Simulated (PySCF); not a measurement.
**1,4-butanediol (C4H10O2): electronic excitations at several levels of theory**

How much do the electronic excitations of 1,4-butanediol (C4H10O2) (`OCCCCO`) depend on the level of theory, and what does each level cost?

Computed with PySCF 2.14.0, with density-fitted response routines of our own, on a single molecule in the gas phase. Atoms are numbered from 0 throughout.

**The experiment to reproduce.**

From Muller, Mokrushina, Arlt, J. Chem. Eng. Data 57 (2012) 1231, supporting information: dipole moment (phase not stated) 3.93 D.

The runs below are set against these values where they give the same quantity.

### 1 The molecule as given

16 atoms, charge 0, multiplicity 1; geometry from: MMFF94s. The atoms were then displaced at random by about 0.03 Å, so the start is not that level's minimum.

Bonds of the start (Å): O0–C1 1.52, C1–C2 1.54, C2–C3 1.45, C3–C4 1.62, C4–O5 1.43, O0–H6 0.93, C1–H7 1.05, C1–H8 1.09, C2–H9 1.04, C2–H10 1.15, C3–H11 1.16, C3–H12 0.98, C4–H13 1.14, C4–H14 1.08, O5–H15 1.00.

### 2 Relaxing the molecule at PBE0-D3(BJ)/def2-SVP

Job settings and geometry (Å):

```
{"job": {"xc": "PBE0", "basis": "def2-SVP", "d3": "d3bj", "grid": 1, "shake": 0.03, "kind": "geom"}, "charge": 0, "multiplicity": 1}
O      2.200390    -0.804690    -0.208630
C      1.318310     0.203860    -0.919320
C      0.395220     0.964720     0.050380
C     -0.326110     0.078880     0.940950
C     -1.363700    -0.866010     0.135620
O     -2.175280    -0.081820    -0.737060
H      2.717850    -1.178310    -0.888590
H      0.782920    -0.291370    -1.678050
H      1.990670     0.934820    -1.374740
H     -0.174290     1.683280    -0.439200
H      1.073190     1.544820     0.774110
H     -1.014480     0.729230     1.610580
H      0.114170    -0.501630     1.590350
H     -2.063580    -1.386700     0.869560
H     -0.806390    -1.616220    -0.411370
H     -2.703250     0.553220    -0.171010
```

Command:

```
> OMP_NUM_THREADS=1 python probes_run.py task.json out
```

This one command runs all jobs of the session in turn.

Log:

```text
step   0  E = -308.25989360  max force = 0.153683
step   1  E = -308.30050796  max force = 0.023305
step   2  E = -308.30644287  max force = 0.009303
step   3  E = -308.30702259  max force = 0.002227
step   4  E = -308.30707187  max force = 0.000683
step   5  E = -308.30709193  max force = 0.000370
step   6  E = -308.30710781  max force = 0.000838
step   7  E = -308.30711359  max force = 0.000568
step   8  E = -308.30711467  max force = 0.000169
optimisation converged
```

Run time: 38 s. Hardware: 1 thread of Intel Xeon 6975P-C, shared host; peak memory 0.58 GiB.

Along the way:

```
step  energy from step 0 (eV)  largest force component (eV/Å)
   0                   0.0000                          7.9027
   1                  -1.1052                          1.1984
   2                  -1.2667                          0.4784
   3                  -1.2824                          0.1145
   4                  -1.2838                          0.0351
   5                  -1.2843                          0.0190
   6                  -1.2848                          0.0431
   7                  -1.2849                          0.0292
   8                  -1.2850                          0.0087
```

Close pairs (by a distance rule), those that changed most:

```
  bond  before (Å)  after (Å)  change (Å)
C3–H12       0.976      1.102      +0.126
 O0–C1       1.517      1.407      -0.110
 C3–C4       1.618      1.520      -0.098
 C2–C3       1.448      1.526      +0.078
 C2–H9       1.039      1.102      +0.063
 C1–H7       1.052      1.108      +0.055
C3–H11       1.160      1.105      -0.054
C2–H10       1.149      1.103      -0.046
```

The end geometry stands in the next job.

```
                         at the end point                value
  point group (found at 0.08 Å tolerance)                   C1
rotational constants (GHz, main isotopes)  5.695, 2.090, 2.038
                        dipole moment (D)                 0.47
```

### 3 TDDFT and polarisability: HF/def2-SVPD

Job settings and geometry (Å):

```
{"job": {"kind": "uv", "xc": "HF", "basis": "def2-SVPD", "ip": true}, "charge": 0, "multiplicity": 1}
O      1.996351    -0.815811    -0.199401
C      1.312991     0.221911    -0.859524
C      0.481553     0.984422     0.151824
C     -0.446597     0.096271     0.976256
C     -1.323920    -0.821774     0.140059
O     -2.020281    -0.154933    -0.883856
H      2.470049    -1.333301    -0.856604
H      0.643528    -0.171434    -1.649464
H      2.015760     0.922850    -1.353138
H     -0.106194     1.735227    -0.400699
H      1.149010     1.537928     0.832772
H     -1.079193     0.734980     1.619667
H      0.152758    -0.531018     1.655305
H     -2.012576    -1.382770     0.803193
H     -0.692153    -1.573748    -0.358049
H     -2.575448     0.517280    -0.474759
```

Level: TDDFT HF/def2-SVPD, vertical, gas phase, core orbitals frozen in the response.

Log:

```text
final grid: 120968 points
cycle   1  E = -306.6747034079  dE =  9.517e-01  |g| = 6.925e-01  |ddm| = 4.630e+00
cycle   2  E = -306.7685017990  dE = -9.380e-02  |g| = 3.605e-01  |ddm| = 1.181e+00
cycle   3  E = -306.7926390504  dE = -2.414e-02  |g| = 7.270e-02  |ddm| = 4.565e-01
cycle   4  E = -306.7941044320  dE = -1.465e-03  |g| = 1.272e-02  |ddm| = 1.345e-01
cycle   5  E = -306.7941581923  dE = -5.376e-05  |g| = 3.170e-03  |ddm| = 2.925e-02
cycle   6  E = -306.7941618611  dE = -3.669e-06  |g| = 9.427e-04  |ddm| = 8.616e-03
cycle   7  E = -306.7941622898  dE = -4.287e-07  |g| = 2.303e-04  |ddm| = 2.856e-03
cycle   8  E = -306.7941623228  dE = -3.293e-08  |g| = 6.379e-05  |ddm| = 6.510e-04
cycle   9  E = -306.7941623247  dE = -1.947e-09  |g| = 1.746e-05  |ddm| = 1.664e-04
cycle  10  E = -306.7941623248  dE = -1.260e-10  |g| = 4.982e-06  |ddm| = 4.927e-05
converged SCF energy = -306.7941623248

Static polarisability (au): isotropic 55.802, principal 53.163 55.019 59.223

Singlet excitations
state   eV       nm        f      main configurations
  1   8.4132    147.4   0.00037   H->L 0.29, H-1->L+1 0.18, H-1->L 0.16
  2   8.5352    145.3   0.00501   H->L+1 0.29, H-1->L 0.15, H->L 0.13
  3   9.9050    125.2   0.01473   H-2->L 0.46, H-1->L 0.11
  4   9.9814    124.2   0.03495   H->L+2 0.21, H->L+4 0.16, H->L 0.12
  5  10.1161    122.6   0.09459   H->L+2 0.31, H->L+4 0.10, H-1->L 0.08
  6  10.2128    121.4   0.01245   H-2->L+1 0.22, H-4->L 0.20, H->L+3 0.08
  7  10.3586    119.7   0.05597   H->L+3 0.49
  8  10.5294    117.8   0.04147   H-3->L 0.32, H-3->L+1 0.14, H-2->L+3 0.11
  9  10.6596    116.3   0.04351   H-1->L+3 0.24, H->L+5 0.23
 10  10.7606    115.2   0.02665   H-1->L+3 0.17, H-1->L+2 0.14, H->L+6 0.10

Triplet excitations (Tamm-Dancoff, eV): 7.9524 8.0648 9.2548 9.3112
Vertical ionisation energy (delta-SCF) = 10.6245 eV
```

Run time: 28 s. Hardware: 1 thread of Intel Xeon 6975P-C, shared host; peak memory 0.78 GiB.

The orbitals next to the gap, with their largest atomic shares:

```
orbital      eV                       atoms
 HOMO−3  -13.09   C2 23 %, C3 22 %, H9 14 %
 HOMO−2  -12.44   C4 14 %, C1 14 %, C2 11 %
 HOMO−1  -12.19   O0 27 %, O5 18 %, C1 13 %
   HOMO  -11.64   O5 22 %, O0 15 %, C4 12 %
   LUMO    2.48    O0 19 %, C1 11 %, O5 9 %
 LUMO+1    2.89  O5 23 %, O0 22 %, H15 11 %
 LUMO+2    3.33  H13 12 %, O0 11 %, O5 10 %
```

With each of the 10 states as a Gaussian band of 0.4 eV half-width at 1/e, the curve within the window shown has maxima at 145 nm (ε 220), 121 nm (ε 9,100) L/(mol cm). Beyond the last state computed it falls off for lack of states. The curve at chosen wavelengths:

(nm, ε (L/mol/cm)): (112, 1673), (114, 3789), (116, 6179), (118, 8044), (119, 8654), (121, 9062), (123, 8146), (125, 6067), (127, 3664), (129, 1788), (130, 1156), (132, 418), (134, 133), (136, 57), (138, 68), (140, 115), (141, 143), (143, 193), (145, 216), (147, 204), (149, 164), (151, 114), (152, 91), (154, 52), (156, 26), (158, 12)

Ground-state properties from the same run:

```
           property  computed  measured
  dipole moment (D)      0.62      3.93
polarisability (Å³)      8.27         –
 HOMO–LUMO gap (eV)     14.13         –
      −ε(HOMO) (eV)     11.64         –
```

Measured: unstated (gas or solution; conformer average); Muller, Mokrushina, Arlt, J. Chem. Eng. Data 57 (2012) 1231, supporting information.

### 4 TDDFT and polarisability: LDA/def2-SVPD

Same as in step 3 but for these lines:

```diff
@@ -1,2 +1,2 @@
-{"job": {"kind": "uv", "xc": "HF", "basis": "def2-SVPD", "ip": true}, "charge": 0, "multiplicity": 1}
+{"job": {"kind": "uv", "xc": "LDA", "basis": "def2-SVPD", "ip": true}, "charge": 0, "multiplicity": 1}
 O      1.996351    -0.815811    -0.199401
```

Level: TDDFT LDA/def2-SVPD, vertical, gas phase, core orbitals frozen in the response.

Log:

```text
coarse grid: 12720 points
cycle   1  E = -305.8463877895  dE =  4.692e-01  |g| = 9.572e-01  |ddm| = 5.336e+00
cycle   2  E = -305.1544170355  dE =  6.920e-01  |g| = 2.076e+00  |ddm| = 2.765e+00
cycle   3  E = -306.0365958494  dE = -8.822e-01  |g| = 1.576e-01  |ddm| = 2.038e+00
cycle   4  E = -306.0402195835  dE = -3.624e-03  |g| = 9.708e-02  |ddm| = 3.006e-01
cycle   5  E = -306.0423838203  dE = -2.164e-03  |g| = 1.941e-02  |ddm| = 1.267e-01
cycle   6  E = -306.0424732074  dE = -8.939e-05  |g| = 2.862e-03  |ddm| = 4.508e-02
cycle   7  E = -306.0424745907  dE = -1.383e-06  |g| = 1.391e-03  |ddm| = 5.957e-03
final grid: 120968 points
cycle   8  E = -306.1215921316  dE = -1.007e-04  |g| = 5.219e-03  |ddm| = 1.824e-01
cycle   9  E = -306.1215844383  dE =  7.693e-06  |g| = 7.821e-03  |ddm| = 1.944e-02
cycle  10  E = -306.1215988333  dE = -1.439e-05  |g| = 1.288e-03  |ddm| = 9.160e-03
cycle  11  E = -306.1215991605  dE = -3.273e-07  |g| = 4.101e-04  |ddm| = 2.564e-03
cycle  12  E = -306.1215991905  dE = -2.993e-08  |g| = 1.464e-04  |ddm| = 5.659e-04
cycle  13  E = -306.1215991951  dE = -4.638e-09  |g| = 1.667e-05  |ddm| = 2.181e-04
cycle  14  E = -306.1215991952  dE = -6.207e-11  |g| = 6.137e-06  |ddm| = 4.079e-05
converged SCF energy = -306.1215991952

Static polarisability (au): isotropic 64.055, principal 61.019 62.638 68.508

Singlet excitations
state   eV       nm        f      main configurations
  1   5.7790    214.5   0.00093   H->L 1.00
  2   6.0728    204.2   0.00212   H-1->L 0.94
  3   6.2224    199.3   0.00488   H->L+1 0.94
  4   6.5172    190.2   0.00119   H-1->L+1 0.99
  5   6.8974    179.8   0.02744   H->L+2 0.99
  6   6.9747    177.8   0.00358   H-2->L 0.99
  7   6.9871    177.4   0.01076   H->L+3 0.98
  8   7.1941    172.3   0.00653   H-1->L+2 0.97
  9   7.2863    170.2   0.01479   H-1->L+3 0.94
 10   7.3600    168.5   0.00924   H->L+4 0.95

Triplet excitations (Tamm-Dancoff, eV): 5.6733 5.9549 6.1305 6.4114
Vertical ionisation energy (delta-SCF) = 9.1416 eV
```

Wall time 78 s (1 thread of Intel Xeon 6975P-C, shared host); peak memory 0.65 GiB.

In short: HOMO -6.20 eV, LUMO -0.46 eV; lowest singlet 5.78 eV.

### 5 Ultraviolet spectrum: PBE/def2-SVPD

Same as in step 4 but for these lines:

```diff
@@ -1,2 +1,2 @@
-{"job": {"kind": "uv", "xc": "LDA", "basis": "def2-SVPD", "ip": true}, "charge": 0, "multiplicity": 1}
+{"job": {"kind": "uv", "xc": "PBE", "basis": "def2-SVPD", "ip": true}, "charge": 0, "multiplicity": 1}
 O      1.996351    -0.815811    -0.199401
```

With the program's defaults for keys left out, this is: TDDFT PBE/def2-SVPD, vertical, gas phase, core orbitals frozen in the response.

Log:

```text
coarse grid: 12720 points
cycle   1  E = -308.0343012782  dE =  4.673e-01  |g| = 9.398e-01  |ddm| = 5.262e+00
cycle   2  E = -307.3875643740  dE =  6.467e-01  |g| = 2.007e+00  |ddm| = 2.786e+00
cycle   3  E = -308.2160068444  dE = -8.284e-01  |g| = 1.479e-01  |ddm| = 2.100e+00
cycle   4  E = -308.2192483511  dE = -3.242e-03  |g| = 9.011e-02  |ddm| = 2.983e-01
cycle   5  E = -308.2211501374  dE = -1.902e-03  |g| = 1.935e-02  |ddm| = 1.203e-01
cycle   6  E = -308.2212391262  dE = -8.899e-05  |g| = 2.582e-03  |ddm| = 4.125e-02
cycle   7  E = -308.2212403280  dE = -1.202e-06  |g| = 1.176e-03  |ddm| = 5.725e-03
final grid: 120968 points
cycle   8  E = -308.2967295316  dE = -7.470e-05  |g| = 1.816e-02  |ddm| = 2.077e-01
cycle   9  E = -308.2965579682  dE =  1.716e-04  |g| = 3.416e-02  |ddm| = 5.056e-02
cycle  10  E = -308.2967994169  dE = -2.414e-04  |g| = 2.745e-03  |ddm| = 3.175e-02
cycle  11  E = -308.2968009886  dE = -1.572e-06  |g| = 6.780e-04  |ddm| = 3.850e-03
cycle  12  E = -308.2968010940  dE = -1.054e-07  |g| = 1.245e-04  |ddm| = 1.216e-03
cycle  13  E = -308.2968010977  dE = -3.670e-09  |g| = 2.833e-05  |ddm| = 2.913e-04
cycle  14  E = -308.2968010978  dE = -1.626e-10  |g| = 1.215e-05  |ddm| = 5.610e-05
converged SCF energy = -308.2968010978

Static polarisability (au): isotropic 63.215, principal 60.222 61.893 67.530

Singlet excitations
state   eV       nm        f      main configurations
  1   5.7594    215.3   0.00096   H->L 1.00
  2   6.0295    205.6   0.00212   H-1->L 0.94
  3   6.1674    201.0   0.00551   H->L+1 0.94
  4   6.4384    192.6   0.00137   H-1->L+1 1.00
  5   6.8430    181.2   0.02619   H->L+2 0.99
  6   6.9293    178.9   0.00942   H->L+3 0.99
  7   7.0137    176.8   0.00274   H-2->L 0.99
  8   7.1180    174.2   0.00474   H-1->L+2 0.98
  9   7.2064    172.0   0.01487   H-1->L+3 0.96
 10   7.3040    169.7   0.00780   H->L+4 0.96

Triplet excitations (Tamm-Dancoff, eV): 5.6307 5.8762 6.0712 6.3142
Vertical ionisation energy (delta-SCF) = 9.0176 eV
```

Run time: 1.8 min. Hardware: 1 thread of Intel Xeon 6975P-C, shared host; peak memory 0.82 GiB.

This run: HOMO -6.09 eV, LUMO -0.37 eV; lowest singlet 5.76 eV.

[end of part 1 of 2]
